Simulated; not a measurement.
# CHB (singlet): from Hartree-Fock to the top rungs at distance C2–H3 = 1.507 Å, cc-pVDZ

Aim: climb from Hartree-Fock through coupled cluster and multireference methods for CHB (singlet) at one geometry and basis, and see what each rung misses.

The runs use an electronic-structure code, Gaussian basis; cc-pVDZ, core rule «outside noble gas», up to 2 orbitals frozen.

To be run: UHF; CCSD(T) on RHF; CCSD(T) on UHF; BCCD(T) on RHF; CISD; CCSDT(Q) on RHF; CCSDT(Q) on UHF; CASSCF and MRCISD+Q, 2 electrons in 2 orbitals; CASSCF and NEVPT2, 2 electrons in 2 orbitals; CASSCF and MRCISD+Q, 8 electrons in 9 orbitals; CASSCF and MRCISD+Q(relaxed), 8 electrons in 9 orbitals; CASSCF and NEVPT2, 8 electrons in 9 orbitals.

17 further runs of the same task are left out: 7 that didn't finish, 10 set aside as unsound or not needed.

## (1) The geometry

The geometry derives from a PBE0/def2-TZVP stationary point (not a proven minimum). One bond is set to the value named and the two fragments are kept rigid.

3 atoms, charge 0, spin multiplicity 1.

Atoms are counted from 1 here; the program's logs count them from 0.

Bond lengths: B1–C2 1.383 Å.

In the tables R marks a restricted determinant and U an unrestricted one; 'valence' is the active space of 8 electrons in 9 orbitals; 'pair' is the active space of 2 electrons in 2 orbitals; energies count from the table's Hartree-Fock row.

## (2) UHF

in.yaml

```yaml
crystal:
  periodic: [false, false, false]
  atoms:
    - {symbol: B, position_ang: [0.000000, 0.073543, 0.797841]}
    - {symbol: C, position_ang: [0.000000, -0.131834, -0.569778]}
    - {symbol: H, position_ang: [0.000000, 0.782125, -1.767996]}
basis:
  gaussian: {orbitals: cc-pVDZ}
magnetization: {spin_polarized: true, initial_magnetization: 0}
hamiltonian: {xc: hf}
output: {orbitals: {seedname: orbitals}}
```

On the command line:

```bash
$ dft run in.yaml --threads 1 --pin off --events-out ev --progress --plain --max-ram 2393MiB
```

Log:

```text
Functional definition: HF
  name "HF"
  cite "Fock, Z. Phys. 61, 126 (1930) doi:10.1007/BF01340294"
  parent pbe
  exchange = exact_x
  correlation = 0
310 factors; integrals over basis functions are off by at most 1.3e-3 eV
mean field evaluation 1: about -1706.7903 eV, gradient 1.5e1 eV
mean field evaluation 2: about -1706.7924 eV, gradient 1.5e1 eV
mean field evaluation 4: about -1708.5763 eV, gradient 2.0e0 eV
mean field evaluation 8: about -1708.8334 eV, gradient 3.2e-1 eV
mean field evaluation 16: about -1709.2043 eV, gradient 2.3e0 eV
mean field evaluation 32: about -1711.2002 eV, gradient 4.0e-6 eV
mean field evaluation 64: about -1710.4609 eV, gradient 6.1e0 eV
mean field evaluation 96: about -1710.4906 eV, gradient 8.3e0 eV
mean field evaluation 128: about -1709.9937 eV, gradient 1.3e0 eV
mean field evaluation 160: about -1711.0675 eV, gradient 6.7e-1 eV
mean field evaluation 192: about -1709.7241 eV, gradient 5.9e-1 eV
mean field evaluation 224: about -1708.8442 eV, gradient 2.1e-4 eV
mean field evaluation 256: about -1695.9796 eV, gradient 2.0e1 eV
mean field -1711.20017127 eV, -62.8854464011 hartree, gradient 3.9e-6 eV, S^2 1.369571; 11 other end points of the search recorded, 0 dependent functions left out
reference -1711.20017127 eV, -62.8854464011 hartree; 6, 6 occupied and 27, 27 virtual orbitals, 310 factors
Total energy: -1711.20017127 eV, -62.8854464011 hartree
```

It took 0.45 s on 1 thread of Intel Xeon 6975P-C, shared host.

From the report: ⟨S²⟩ of the determinant 1.370 (pure singlet: 0.00). The determinant is far from a pure spin state, so its energy mixes those of several spin states (harmless only where they are near-degenerate, as at dissociation).

The unrestricted solution breaks the spin symmetry, so the restricted determinant is unstable here.

## (3) CCSD(T) on RHF

Edit in.yaml of step 2 so:

```diff
@@ -8,4 +8,3 @@
   gaussian: {orbitals: cc-pVDZ}
-magnetization: {spin_polarized: true, initial_magnetization: 0}
-hamiltonian: {xc: hf}
-output: {orbitals: {seedname: orbitals}}
+magnetization: {spin_polarized: false}
+correlation: {method: ccsd_t, electrons: outside_noble_gas}
```

The command is unchanged.

Log, shortened:

```text
Functional definition: HF
  name "HF"
  cite "Fock, Z. Phys. 61, 126 (1930) doi:10.1007/BF01340294"
  parent pbe
[...]
310 factors; integrals over basis functions are off by at most 1.3e-3 eV
[...]
mean field -1708.86952978 eV, -62.7997969061 hartree, gradient 1.3e-6 eV, S^2 0.000000; 12 other end points of the search recorded, 0 dependent functions left out; unrestricted orbitals would lower it
[...]
determinant -1708.86952978 eV, -62.7997969061 hartree, with singles and doubles -1715.62523852 eV, -63.0480646230 hartree
determinant -1708.84422889 eV, -62.7988671153 hartree, with singles and doubles -1715.79734467 eV, -63.0543894074 hartree
determinant -1708.69818536 eV, -62.7935001146 hartree, with singles and doubles -1714.24697691 eV, -62.9974144432 hartree
determinant -1706.64928266 eV, -62.7182043293 hartree, with singles and doubles -1714.51303271 eV, -63.0071918135 hartree
determinant -1708.86952978 eV, -62.7997969061 hartree, with singles and doubles -1715.80106634 eV, -63.0545261763 hartree
determinant -1708.84422889 eV, -62.7988671153 hartree, with singles and doubles -1715.80096629 eV, -63.0545224995 hartree
unrestricted determinant -1711.20017127 eV, -62.8854464011 hartree, S^2 1.3696
2 core orbitals not correlated: weight in the atoms' cores, before any rotation towards them, 1.000 or more for the frozen orbitals, at most 0.000 for the correlated occupied ones
reference -1708.84422889 eV, -62.7988671153 hartree; 4, 4 occupied and 27, 27 virtual orbitals, 310 factors
second order -5.70488164 eV of doubles, -0.00000000 eV of singles
cycle   1  -6.95673677 eV  change    6.4e-7 eV  update   4.4e-6
perturbative correction -0.64813383 eV, -0.0238184791 hartree
Total energy: -1716.44909949 eV, -63.0783409552 hartree
```

Run time: 0.96 s. Hardware: 1 thread of Intel Xeon 6975P-C, shared host.

From the report: correlation -7.6049 eV; T1 0.104; largest double amplitude 0.31.

## (4) CCSD(T) on UHF

Edit in.yaml of step 3 so:

```diff
@@ -8,3 +8,3 @@
   gaussian: {orbitals: cc-pVDZ}
-magnetization: {spin_polarized: false}
+magnetization: {spin_polarized: true, initial_magnetization: 0}
 correlation: {method: ccsd_t, electrons: outside_noble_gas}
```

Same command.

Log, shortened:

```text
Functional definition: HF
  name "HF"
  cite "Fock, Z. Phys. 61, 126 (1930) doi:10.1007/BF01340294"
  parent pbe
[...]
310 factors; integrals over basis functions are off by at most 1.3e-3 eV
[...]
mean field -1711.20017127 eV, -62.8854464011 hartree, gradient 1.9e-6 eV, S^2 1.369571; 17 other end points of the search recorded, 0 dependent functions left out
determinant -1711.20017127 eV, -62.8854464011 hartree, with singles and doubles -1716.11598318 eV, -63.0660991568 hartree
determinant -1711.11998487 eV, -62.8824996052 hartree, with singles and doubles -1716.13173461 eV, -63.0666780110 hartree
determinant -1709.76528010 eV, -62.8327151233 hartree, with singles and doubles -1714.76294650 eV, -63.0163759758 hartree
determinant -1708.69818527 eV, -62.7935001115 hartree, with singles and doubles -1714.24712185 eV, -62.9974197695 hartree
determinant -1711.20017127 eV, -62.8854464011 hartree, with singles and doubles -1716.13160796 eV, -63.0666733566 hartree
determinant -1711.11998487 eV, -62.8824996052 hartree, with singles and doubles -1716.16089190 eV, -63.0677495216 hartree
2 core orbitals not correlated: weight in the atoms' cores, before any rotation towards them, 1.000 or more for the frozen orbitals, at most 0.000 for the correlated occupied ones
reference -1711.11998487 eV, -62.8824996052 hartree; 4, 4 occupied and 27, 27 virtual orbitals, 310 factors
second order -3.79096242 eV of doubles, -0.00000000 eV of singles
cycle   1  -5.04091286 eV  change   -5.8e-6 eV  update   3.2e-6
[...]
cycle   4  -5.04093212 eV  change   -2.6e-6 eV  update   1.2e-6
perturbative correction -0.25515336 eV, -0.0093767130 hartree
WARN: in the space of 8 natural orbitals, full CI finds another state of this spin 0.138 eV below this run's state, or below the method's energy where it doesn't find this run's state
WARN: the results are in doubt because among natural orbitals full CI differs from the method by +0.301 eV
Total energy: -1716.41607035 eV, -63.0771271566 hartree
In doubt: among natural orbitals full CI differs from the method by +0.301 eV
```

Run time: 2.5 s. Hardware: 1 thread of Intel Xeon 6975P-C, shared host.

From the report: ⟨S²⟩ of the determinant 1.500 (pure singlet: 0.00); correlation -5.2961 eV; T1 0.092; largest double amplitude 0.08. The determinant is far from a pure spin state, so its energy mixes those of several spin states (harmless only where they are near-degenerate, as at dissociation). The program marks this result as in doubt; its last lines say why.

## (5) BCCD(T) on RHF

Edit in.yaml of step 4 so:

```diff
@@ -8,3 +8,3 @@
   gaussian: {orbitals: cc-pVDZ}
-magnetization: {spin_polarized: true, initial_magnetization: 0}
-correlation: {method: ccsd_t, electrons: outside_noble_gas}
+magnetization: {spin_polarized: false}
+correlation: {method: bccd_t, electrons: outside_noble_gas}
```

Same command.

Log, shortened:

```text
Functional definition: HF
  name "HF"
  cite "Fock, Z. Phys. 61, 126 (1930) doi:10.1007/BF01340294"
  parent pbe
[...]
310 factors; integrals over basis functions are off by at most 1.3e-3 eV
[...]
mean field -1708.86952978 eV, -62.7997969061 hartree, gradient 1.3e-6 eV, S^2 0.000000; 12 other end points of the search recorded, 0 dependent functions left out; unrestricted orbitals would lower it
[...]
determinant -1708.86952978 eV, -62.7997969061 hartree, with singles and doubles -1715.62523852 eV, -63.0480646230 hartree
determinant -1708.84422889 eV, -62.7988671153 hartree, with singles and doubles -1715.79734467 eV, -63.0543894074 hartree
determinant -1708.69818536 eV, -62.7935001146 hartree, with singles and doubles -1714.24697691 eV, -62.9974144432 hartree
determinant -1706.64928266 eV, -62.7182043293 hartree, with singles and doubles -1714.51303271 eV, -63.0071918135 hartree
determinant -1708.86952978 eV, -62.7997969061 hartree, with singles and doubles -1715.80106634 eV, -63.0545261763 hartree
determinant -1708.84422889 eV, -62.7988671153 hartree, with singles and doubles -1715.80096629 eV, -63.0545224995 hartree
unrestricted determinant -1711.20017127 eV, -62.8854464011 hartree, S^2 1.3696
2 core orbitals not correlated: weight in the atoms' cores, before any rotation towards them, 1.000 or more for the frozen orbitals, at most 0.000 for the correlated occupied ones
reference -1708.84422889 eV, -62.7988671153 hartree; 4, 4 occupied and 27, 27 virtual orbitals, 310 factors
second order -5.70488164 eV of doubles, -0.00000000 eV of singles
cycle   1  -6.64791258 eV  change    3.1e-1 eV  update   1.3e-1
[...]
cycle  15  -6.90338396 eV  change   -6.1e-6 eV  update   2.8e-6
perturbative correction -0.63094282 eV, -0.0231867208 hartree
Total energy: -1716.37855566 eV, -63.0757485174 hartree
```

Run time: 1 s. Hardware: 1 thread of Intel Xeon 6975P-C, shared host.

From the report: correlation -7.5343 eV; largest double amplitude 0.31.

## (6) CISD

Edit in.yaml of step 5 so:

```diff
@@ -8,3 +8,2 @@
   gaussian: {orbitals: cc-pVDZ}
-magnetization: {spin_polarized: false}
-correlation: {method: bccd_t, electrons: outside_noble_gas}
+correlation: {active_space: {ras: {orbitals: [4, 0, 27], electrons: 8, max_holes: 2, max_particles: 2}, fixed_orbitals: true}}
```

The command is unchanged.

Log:

```text
Functional definition: HF
  name "HF"
  cite "Fock, Z. Phys. 61, 126 (1930) doi:10.1007/BF01340294"
  parent pbe
  exchange = exact_x
  correlation = 0
310 factors; integrals over basis functions are off by at most 1.3e-3 eV
mean field evaluation 1: about -1706.7903 eV, gradient 2.1e1 eV
mean field evaluation 2: about -1706.7924 eV, gradient 2.1e1 eV
mean field evaluation 4: about -1708.5763 eV, gradient 2.9e0 eV
mean field evaluation 8: about -1708.8334 eV, gradient 4.5e-1 eV
mean field evaluation 16: about -1708.8516 eV, gradient 9.1e-1 eV
mean field evaluation 32: about -1708.8442 eV, gradient 2.7e-2 eV
mean field evaluation 64: about -1708.8474 eV, gradient 4.9e-1 eV
mean field evaluation 96: about -1708.8433 eV, gradient 1.7e-1 eV
mean field -1708.86952978 eV, -62.7997969061 hartree, gradient 1.3e-6 eV, S^2 0.000000; 11 other end points of the search recorded, 0 dependent functions left out
reference -1708.86952978 eV, -62.7997969061 hartree; 6, 6 occupied and 27, 27 virtual orbitals, 310 factors
state -1714.76161788 eV, -63.0163271500 hartree
Total energy: -1714.76161788 eV, -63.0163271500 hartree
```

Run time: 0.42 s. Hardware: 1 thread of Intel Xeon 6975P-C, shared host.

From the report: 16,093 determinants.

## (7) CCSDT(Q) on RHF

Edit in.yaml of step 6 so:

```diff
@@ -8,2 +8,3 @@
   gaussian: {orbitals: cc-pVDZ}
-correlation: {active_space: {ras: {orbitals: [4, 0, 27], electrons: 8, max_holes: 2, max_particles: 2}, fixed_orbitals: true}}
+magnetization: {spin_polarized: false}
+correlation: {method: ccsdt_q, electrons: outside_noble_gas}
```

Launched as before.

Log, shortened:

```text
Functional definition: HF
  name "HF"
  cite "Fock, Z. Phys. 61, 126 (1930) doi:10.1007/BF01340294"
  parent pbe
[...]
593 factors; integrals over basis functions are off by at most 1.6e-7 eV
[...]
mean field -1708.86953787 eV, -62.7997972034 hartree, gradient 3.2e-6 eV, S^2 0.000000; 12 other end points of the search recorded, 0 dependent functions left out; unrestricted orbitals would lower it
[...]
determinant -1708.86953787 eV, -62.7997972034 hartree, with singles and doubles -1715.62525659 eV, -63.0480652870 hartree
determinant -1708.84423869 eV, -62.7988674756 hartree, with singles and doubles -1715.79736092 eV, -63.0543900044 hartree
determinant -1708.69818969 eV, -62.7935002739 hartree, with singles and doubles -1714.24698979 eV, -62.9974149164 hartree
determinant -1706.64929400 eV, -62.7182047462 hartree, with singles and doubles -1714.51304485 eV, -63.0071922596 hartree
determinant -1708.86953787 eV, -62.7997972034 hartree, with singles and doubles -1715.80108298 eV, -63.0545267879 hartree
determinant -1708.84423869 eV, -62.7988674756 hartree, with singles and doubles -1715.80097944 eV, -63.0545229829 hartree
unrestricted determinant -1711.20018469 eV, -62.8854468942 hartree, S^2 1.3696
2 core orbitals not correlated: weight in the atoms' cores, before any rotation towards them, 1.000 or more for the frozen orbitals, at most 0.000 for the correlated occupied ones
reference -1708.84423869 eV, -62.7988674756 hartree; 4, 4 occupied and 27, 27 virtual orbitals, 593 factors
second order -5.70490845 eV of doubles, -0.00000000 eV of singles
cycle   1  -6.02354447 eV  change   -3.2e-1 eV  update   1.7e-1
[...]
cycle  28  -7.55735008 eV  change    1.9e-7 eV  update   2.5e-7
perturbative correction -0.07545739 eV, -0.0027730080 hartree
Total energy: -1716.47704616 eV, -63.0793679766 hartree
```

Run time: 2.4 s. Hardware: 1 thread of Intel Xeon 6975P-C, shared host.

From the report: correlation -7.6328 eV; T1 0.097; largest double amplitude 0.46.

## (8) CCSDT(Q) on UHF

Edit in.yaml of step 7 so:

```diff
@@ -8,3 +8,3 @@
   gaussian: {orbitals: cc-pVDZ}
-magnetization: {spin_polarized: false}
+magnetization: {spin_polarized: true, initial_magnetization: 0}
 correlation: {method: ccsdt_q, electrons: outside_noble_gas}
```

Launched as before.

Log, shortened:

```text
Functional definition: HF
  name "HF"
  cite "Fock, Z. Phys. 61, 126 (1930) doi:10.1007/BF01340294"
  parent pbe
[...]
593 factors; integrals over basis functions are off by at most 1.6e-7 eV
[...]
mean field -1711.20018469 eV, -62.8854468942 hartree, gradient 1.6e-6 eV, S^2 1.369572; 17 other end points of the search recorded, 0 dependent functions left out
determinant -1711.20018469 eV, -62.8854468942 hartree, with singles and doubles -1716.11599731 eV, -63.0660996759 hartree
determinant -1711.11999828 eV, -62.8825000981 hartree, with singles and doubles -1716.13174888 eV, -63.0666785356 hartree
determinant -1709.76528934 eV, -62.8327154626 hartree, with singles and doubles -1714.76295746 eV, -63.0163763786 hartree
determinant -1708.69818961 eV, -62.7935002708 hartree, with singles and doubles -1714.24713346 eV, -62.9974201963 hartree
determinant -1711.20018469 eV, -62.8854468942 hartree, with singles and doubles -1716.13162319 eV, -63.0666739166 hartree
determinant -1711.11999828 eV, -62.8825000981 hartree, with singles and doubles -1716.16090646 eV, -63.0677500568 hartree
2 core orbitals not correlated: weight in the atoms' cores, before any rotation towards them, 1.000 or more for the frozen orbitals, at most 0.000 for the correlated occupied ones
reference -1711.11999828 eV, -62.8825000981 hartree; 4, 4 occupied and 27, 27 virtual orbitals, 593 factors
second order -3.79097330 eV of doubles, -0.00000000 eV of singles
cycle   1  -4.27932847 eV  change   -4.9e-1 eV  update   9.6e-2
[...]
cycle   9  -5.49487244 eV  change    1.6e-7 eV  update   8.0e-8
perturbative correction -0.09454666 eV, -0.0034745256 hartree
WARN: in the space of 8 natural orbitals, full CI finds another state of this spin 0.257 eV below this run's state, or below the method's energy where it doesn't find this run's state
WARN: the results are in doubt because among natural orbitals full CI differs from the method by +0.553 eV
Total energy: -1716.70941738 eV, -63.0879074612 hartree
In doubt: among natural orbitals full CI differs from the method by +0.553 eV
```

Wall time 16 s (1 thread of Intel Xeon 6975P-C, shared host).

From the report: ⟨S²⟩ of the determinant 1.500 (pure singlet: 0.00); correlation -5.5894 eV; T1 0.113; largest double amplitude 0.36. The determinant is far from a pure spin state, so its energy mixes those of several spin states (harmless only where they are near-degenerate, as at dissociation). Mind the lines of doubt at the end of the log.

## (9) CASSCF and MRCISD+Q, 2 electrons in 2 orbitals

Edit in.yaml of step 8 so:

```diff
@@ -8,3 +8,2 @@
   gaussian: {orbitals: cc-pVDZ}
-magnetization: {spin_polarized: true, initial_magnetization: 0}
-correlation: {method: ccsdt_q, electrons: outside_noble_gas}
+correlation: {method: fic_mrcisd_q, electrons: outside_noble_gas, active_space: {window: {electrons: 2, orbitals: 2}}}
```

Same command.

Log, shortened:

```text
Functional definition: HF
  name "HF"
  cite "Fock, Z. Phys. 61, 126 (1930) doi:10.1007/BF01340294"
  parent pbe
[...]
310 factors; integrals over basis functions are off by at most 1.3e-3 eV
[...]
mean field -1708.86952978 eV, -62.7997969061 hartree, gradient 1.3e-6 eV, S^2 0.000000; 11 other end points of the search recorded, 0 dependent functions left out; unrestricted orbitals would lower it
reference -1708.84422889 eV, -62.7988671153 hartree; 6, 6 occupied and 27, 27 virtual orbitals, 310 factors
state -1710.70462702 eV, -62.8672354856 hartree
contracted CI cycle   1: correlation 0.00000000 eV, 0.0000000000 hartree, residual 1.72e1 eV
contracted CI cycle   2: correlation -4.77346957 eV, -0.1754217711 hartree, residual 3.16e0 eV
contracted CI cycle   3: correlation -5.00293346 eV, -0.1838544136 hartree, residual 1.15e0 eV
contracted CI cycle   4: correlation -5.03254795 eV, -0.1849427259 hartree, residual 4.28e-1 eV
contracted CI cycle   5: correlation -5.03662731 eV, -0.1850926398 hartree, residual 1.55e-1 eV
contracted CI cycle   6: correlation -5.03725064 eV, -0.1851155468 hartree, residual 6.42e-2 eV
contracted CI cycle   7: correlation -5.03736428 eV, -0.1851197229 hartree, residual 2.99e-2 eV
contracted CI cycle   8: correlation -5.03738793 eV, -0.1851205918 hartree, residual 1.32e-2 eV
contracted CI cycle   9: correlation -5.03739323 eV, -0.1851207868 hartree, residual 7.28e-3 eV
contracted CI cycle  10: correlation -5.03739496 eV, -0.1851208505 hartree, residual 4.28e-3 eV
contracted CI cycle  11: correlation -5.03739555 eV, -0.1851208720 hartree, residual 2.35e-3 eV
contracted CI cycle  12: correlation -5.03739571 eV, -0.1851208778 hartree, residual 1.09e-3 eV
contracted CI cycle  13: correlation -5.03739574 eV, -0.1851208790 hartree, residual 4.55e-4 eV
state -1710.70462702 eV, -62.8672354856 hartree; corrected -1716.36361165 eV, -63.0751993349 hartree
Total energy: -1716.36361165 eV, -63.0751993349 hartree
```

It took 0.51 s on 1 thread of Intel Xeon 6975P-C, shared host.

From the report: 4 determinants; active occupations 1.45, 0.55.

## (10) CASSCF and NEVPT2, 2 electrons in 2 orbitals

Edit in.yaml of step 9 so:

```diff
@@ -8,2 +8,2 @@
   gaussian: {orbitals: cc-pVDZ}
-correlation: {method: fic_mrcisd_q, electrons: outside_noble_gas, active_space: {window: {electrons: 2, orbitals: 2}}}
+correlation: {method: sc_nevpt2, electrons: outside_noble_gas, active_space: {window: {electrons: 2, orbitals: 2}}}
```

Same command.

Log, shortened:

```text
Functional definition: HF
  name "HF"
  cite "Fock, Z. Phys. 61, 126 (1930) doi:10.1007/BF01340294"
  parent pbe
[...]
310 factors; integrals over basis functions are off by at most 1.3e-3 eV
[...]
mean field -1708.86952978 eV, -62.7997969061 hartree, gradient 1.3e-6 eV, S^2 0.000000; 11 other end points of the search recorded, 0 dependent functions left out; unrestricted orbitals would lower it
reference -1708.84422889 eV, -62.7988671153 hartree; 6, 6 occupied and 27, 27 virtual orbitals, 310 factors
state -1710.70462702 eV, -62.8672354856 hartree
state -1710.70462702 eV, -62.8672354856 hartree; corrected -1715.31143106 eV, -63.0365324115 hartree
Total energy: -1715.31143106 eV, -63.0365324115 hartree
```

Run time: 0.39 s. Hardware: 1 thread of Intel Xeon 6975P-C, shared host.

From the report: 4 determinants; active occupations 1.45, 0.55.

(Continued in part 2 of 2.)
